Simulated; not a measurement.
According to plane-wave PAW r²SCAN, Ir in the fcc (Cu type) structure (Fm-3m) relaxes to a = 3.845 Å. Ir has 12 nearest neighbours from 2.72 Å (cuboctahedral).

Electronic character: metallic (no gap). Gap from r²SCAN with spin–orbit coupling: none (metallic).

An equation-of-state fit gives a bulk modulus of 378 GPa. The relaxed-ion elastic constants in GPa are C11 = 636, C12 = 250, C44 = 277. The elastic constants imply a Debye temperature near 445 K.

Measured, for comparison: a (Å) 3.831 [static lattice; 0 K; as given in Daniel Mejia-Rodriguez, S. B. Trickey, Physical review. B. (2018), arXiv:1807.09216] against 3.845; B₀ (GPa) 365 [static lattice; 0 K; as given in H. Levämäki, M. P. J. Punkkinen, K. Kokko et al., Physical Review B (2014), arXiv:1402.3671] against 378; C11 (GPa) 590 [temperature not stated; as given in Michael J. Mehl, Dimitrios A. Papaconstantopoulos, Physical review. B, Condensed matter (1996), arXiv:mtrl-th/9602003] against 636. The calculation is for a static lattice.

Symmetry was held in the r²SCAN relaxation. No spin polarisation was allowed. As this level gives no gap, shear constants depend on the k-mesh and smearing (Fermi–Dirac, 0.1 eV here). Spin–orbit coupling is left out wherever it is not named.

Potentials: the earlier of the program's two PAW sets. The files were generated under PBE; for other functionals the program regenerates the frozen cores, and for LDA and PBEsol the local potential too.
